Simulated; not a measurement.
We consider rock-salt CaTe, described by B3LYP (VWN-RPA form) (plane waves, PAW).

Settings: plane-wave cutoff 460 eV, 8×8×8 k mesh, Fermi–Dirac smearing 0.01 eV, scalar-relativistic PAW data made under PBE.

A third-order Birch–Murnaghan fit to the energies gives V0 = 33.676 Å³/atom, B0 = 36.6 GPa, B′ = 4.1.

| V (Å³/atom) | P (GPa) |
|---|---|
| 31.298 | 3.11 |
| 31.996 | ___ |
| 32.838 | ___ |
| 33.423 | 0.28 |
| 34.522 | ___ |
| 35.364 | ___ |

Question: Estimate the withheld pressures from this fit; the answers are the runs' own values.

Answer: 
- 31.996, P (GPa): 2.08
- 32.838, P (GPa): 0.97
- 34.522, P (GPa): -0.86
- 35.364, P (GPa): -1.62

The formula P = (3/2) B0 (x^(7/3) − x^(5/3)) [1 + (3/4)(B′ − 4)(x^(2/3) − 1)] with x = V0/V meets the computed pressures within 0.01 GPa when these rounded values are put in.

Measured, for comparison: bulk modulus 41.8 GPa (temperature not stated, no zero-point or thermal correction; as tabulated in Roshan et al. (2021), arXiv:2110.13857); equilibrium volume per atom 31.98 Å³/atom (room temperature, no zero-point or thermal correction; as tabulated in Lucero et al. (2012), arXiv:1111.4515). Computed (rounded) less measured: bulk modulus -12 %, equilibrium volume per atom +5.3 %.

Spin–orbit coupling is not included.

Computed values are for the static lattice.
